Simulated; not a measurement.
# MgNH (triplet): wave-function methods side by side at distance N1–Mg2 = 2.984 Å, 6-31G, part 2 of 2

Gaussian basis; 6-31G, core rule «outside noble gas», up to 6 orbitals frozen.

## (12) CASSCF and MRCISD+Q, 4 electrons in 4 orbitals

Input file in.yaml:

```yaml
crystal:
  periodic: [false, false, false]
  atoms:
    - {symbol: N, position_ang: [0.000000, 0.000000, 0.657667]}
    - {symbol: Mg, position_ang: [0.000000, 0.000000, -2.326333]}
    - {symbol: H, position_ang: [0.000000, 0.000000, 1.668667]}
basis:
  gaussian: {orbitals: 6-31G}
magnetization: {spin_polarized: false, initial_magnetization: 2}
correlation: {method: fic_mrcisd_q, electrons: outside_noble_gas, active_space: {window: {electrons: 4, orbitals: 4}}}
```

Run with:

```bash
> dft run in.yaml --threads 1 --pin off --events-out ev --progress --plain --max-ram 2393MiB
```

The program printed, cut to the lines that bear on the results:

```text
Functional definition: HF
  name "HF"
  cite "Fock, Z. Phys. 61, 126 (1930) doi:10.1007/BF01340294"
  parent pbe
[...]
296 factors; integrals over basis functions are off by at most 3.7e-4 eV
[...]
mean field -6926.12446945 eV, -254.5303795564 hartree, gradient 3.1e-6 eV, S^2 2.000000; 13 other end points of the search recorded, 0 dependent functions left out
reference -6926.12446945 eV, -254.5303795564 hartree; 11, 9 occupied and 13, 15 virtual orbitals, 296 factors
state -6926.75508635 eV, -254.5535543002 hartree
contracted CI cycle   1: correlation 0.00000000 eV, 0.0000000000 hartree, residual 1.03e1 eV
contracted CI cycle   2: correlation -2.00305689 eV, -0.0736109832 hartree, residual 2.37e0 eV
contracted CI cycle   3: correlation -2.12203253 eV, -0.0779832572 hartree, residual 6.50e-1 eV
[...]
contracted CI cycle   2: correlation -2.26112946 eV, -0.0830949751 hartree, residual 2.00e0 eV
contracted CI cycle   3: correlation -2.38235320 eV, -0.0875498654 hartree, residual 6.33e-1 eV
contracted CI cycle   4: correlation -2.39381905 eV, -0.0879712275 hartree, residual 2.38e-1 eV
contracted CI cycle   5: correlation -2.39529424 eV, -0.0880254396 hartree, residual 6.88e-2 eV
contracted CI cycle   6: correlation -2.39541881 eV, -0.0880300177 hartree, residual 2.12e-2 eV
contracted CI cycle   7: correlation -2.39543045 eV, -0.0880304454 hartree, residual 7.32e-3 eV
contracted CI cycle   8: correlation -2.39543190 eV, -0.0880304988 hartree, residual 2.58e-3 eV
contracted CI cycle   9: correlation -2.39543209 eV, -0.0880305057 hartree, residual 9.61e-4 eV
state -6926.47414939 eV, -254.5432300575 hartree; corrected -6929.03243169 eV, -254.6372451977 hartree
state -6926.75508635 eV, -254.5535543002 hartree; corrected -6929.07293190 eV, -254.6387335532 hartree
Total energy: -6929.07293190 eV, -254.6387335532 hartree
```

Wall time 1.3 s (1 thread of Arm Neoverse V2, shared host).

From the report: 10 determinants; active occupations 1.97, 1.00, 1.00, 0.03.

## (13) CASSCF and NEVPT2, 4 electrons in 4 orbitals

Edit in.yaml of step 12 so:

```diff
@@ -9,2 +9,2 @@
 magnetization: {spin_polarized: false, initial_magnetization: 2}
-correlation: {method: fic_mrcisd_q, electrons: outside_noble_gas, active_space: {window: {electrons: 4, orbitals: 4}}}
+correlation: {method: sc_nevpt2, electrons: outside_noble_gas, active_space: {window: {electrons: 4, orbitals: 4}}}
```

The command is unchanged.

The program printed, cut to the lines that bear on the results:

```text
Functional definition: HF
  name "HF"
  cite "Fock, Z. Phys. 61, 126 (1930) doi:10.1007/BF01340294"
  parent pbe
[...]
296 factors; integrals over basis functions are off by at most 3.7e-4 eV
[...]
mean field -6926.12446945 eV, -254.5303795564 hartree, gradient 3.1e-6 eV, S^2 2.000000; 13 other end points of the search recorded, 0 dependent functions left out
reference -6926.12446945 eV, -254.5303795564 hartree; 11, 9 occupied and 13, 15 virtual orbitals, 296 factors
state -6926.75508635 eV, -254.5535543002 hartree
state -6926.75508635 eV, -254.5535543002 hartree; corrected -6928.34815335 eV, -254.6120984327 hartree
state -6926.47414939 eV, -254.5432300575 hartree
state -6926.47414939 eV, -254.5432300575 hartree; corrected -6928.30175874 eV, -254.6103934621 hartree
state -6926.75508635 eV, -254.5535543002 hartree; corrected -6928.34815335 eV, -254.6120984327 hartree
Total energy: -6928.34815335 eV, -254.6120984327 hartree
```

Run time: 0.81 s. Hardware: 1 thread of Arm Neoverse V2, shared host.

From the report: 10 determinants; active occupations 1.97, 1.00, 1.00, 0.03.

## (14) Full CI

Edit in.yaml of step 13 so:

```diff
@@ -9,2 +9,2 @@
 magnetization: {spin_polarized: false, initial_magnetization: 2}
-correlation: {method: sc_nevpt2, electrons: outside_noble_gas, active_space: {window: {electrons: 4, orbitals: 4}}}
+correlation: {method: fci, electrons: outside_noble_gas}
```

Launched as before.

The program printed, cut to the lines that bear on the results:

```text
Functional definition: HF
  name "HF"
  cite "Fock, Z. Phys. 61, 126 (1930) doi:10.1007/BF01340294"
  parent pbe
[...]
495 factors; integrals over basis functions are off by at most 1.8e-7 eV
[...]
mean field -6926.12446144 eV, -254.5303792620 hartree, gradient 3.1e-6 eV, S^2 2.000000; 13 other end points of the search recorded, 0 dependent functions left out
[...]
determinant -6926.12446144 eV, -254.5303792620 hartree, with singles and doubles -6929.00316481 eV, -254.6361696599 hartree
determinant -6923.61144068 eV, -254.4380274528 hartree, with singles and doubles -6926.75384012 eV, -254.5535085021 hartree
6 core orbitals not correlated: weight in the atoms' cores, before any rotation towards them, 1.000 or more for the frozen orbitals, at most 0.000 for the correlated occupied ones
reference -6926.12446144 eV, -254.5303792620 hartree; 5, 3 occupied and 13, 15 virtual orbitals, 495 factors
state -6929.03188902 eV, -254.6372252551 hartree
Total energy: -6929.03188902 eV, -254.6372252551 hartree
```

Run time: 16 s. Hardware: 1 thread of Arm Neoverse V2, shared host; peak memory 0.36 GiB.

From the report: 2,340,352 determinants, symmetry A2.

## (15) Natural occupations

Natural occupations of the FCI state about the gap (report; correlated orbitals 1 to 10): 1.982, 1.967, 1.849, 0.995, 0.995, 0.055, 0.055, 0.040, 0.030, 0.010. The count of effectively unpaired electrons, Σ n²(2 − n)², is 2.12; a single determinant of this spin has 2.

## (16) All levels against the top one

The yardstick is full CI for this spin, exact in this basis with these frozen cores. Rows without a time are mean-field rows or come out of runs for another level: lower rungs of the coupled-cluster runs, CASSCF and MRCISD of the multireference runs, or the Hartree-Fock search. The times of RCCSD(T), UCCSD(T) include forces.

Differences are taken before rounding.

```tsv
method	energy from the lowest ROHF (kcal/mol)	from FCI (kcal/mol)	time
ROHF	0.00	+67.05	
UHF	-3.11	+63.94	
RMP2	-49.05	+18.00	
UMP2	-49.87	+17.17	
CISD	-62.27	+4.77	0.93 s
RCCSD	-66.39	+0.65	
UCCSD	-66.41	+0.64	
RCCSD(T)	-66.85	+0.19	1.2 s
UCCSD(T)	-66.87	+0.17	1.4 s
BCCD(T)	-66.85	+0.20	1.1 s
RCCSDT	-66.98	+0.07	
UCCSDT	-67.00	+0.05	
CISDTQ	-66.93	+0.11	5.5 s
RCCSDT(Q)	-67.04	+0.01	2.9 s
UCCSDT(Q)	-67.06	-0.01	2.9 s
RCCSDTQ	-67.05	0.00	20 s
UCCSDTQ	-67.07	-0.02	20 s
CASSCF pair	-14.54	+52.50	
NEVPT2 pair	-51.28	+15.77	0.81 s
MRCISD pair	-63.72	+3.33	
MRCISD+Q pair	-67.99	-0.95	1.3 s
FCI	-67.05	0	16 s
```

Among the levels timed on like hardware and quicker than the yardstick, those that no quicker one beats, quickest first: NEVPT2 pair (0.81 s, +15.77 kcal/mol); CISD (0.93 s, +4.77 kcal/mol); BCCD(T) (1.1 s, +0.20 kcal/mol); RCCSD(T) (1.2 s, +0.19 kcal/mol); UCCSD(T) (1.4 s, +0.17 kcal/mol); RCCSDT(Q) (2.9 s, +0.01 kcal/mol).

## (17) What came out

What follows sums up all 2 parts.

| quantity | value |
| --- | --- |
| FCI from the ROHF energy | -2.9074 eV |
| RMP2 from FCI | +18.00 kcal/mol |
| UMP2 from FCI | +17.17 kcal/mol |
| RCCSD from FCI | +0.65 kcal/mol |
| RCCSD(T) from FCI | +0.19 kcal/mol |
| UCCSD(T) from FCI | +0.17 kcal/mol |
| RCCSDT(Q) from FCI | +0.01 kcal/mol |
| UCCSDT(Q) from FCI | -0.01 kcal/mol |
| NEVPT2 pair from FCI | +15.77 kcal/mol |
| MRCISD+Q pair from FCI | -0.95 kcal/mol |
| levels within 1 kcal/mol (43 meV) | RCCSD, UCCSD, RCCSD(T), UCCSD(T), BCCD(T), RCCSDT, UCCSDT, CISDTQ, RCCSDT(Q), UCCSDT(Q), RCCSDTQ, UCCSDTQ, MRCISD+Q pair |
| T1 diagnostic | 0.020 |
| effectively unpaired electrons | 2.12 |

RCCSD(T) lands +0.19 kcal/mol from the yardstick (0.3 % of the correlation energy). MRCISD+Q pair falls below full CI: the +Q correction isn't variational, and the cores differ from full CI's. One determinant dominates. Of the multireference levels listed MRCISD+Q pair comes nearest in total energy (-0.95 kcal/mol), which doesn't show that its space is the better one. These misses are within one basis, not against nature; the frozen cores of restricted and unrestricted runs differ, which can shift their rows.

Levels on UHF freeze UHF's core orbitals, full CI those of ROHF, so the U rows can settle a little off it for that reason alone.

With open shells the CI space here admits some higher excitations, so it is larger than plain CISD.

For cost: RCCSDT(Q) gets within 0.01 kcal/mol in 2.9 s, where FCI took 16 s; the quickest level in the cost chart, NEVPT2 pair, takes 0.81 s and misses by 15.77 kcal/mol.
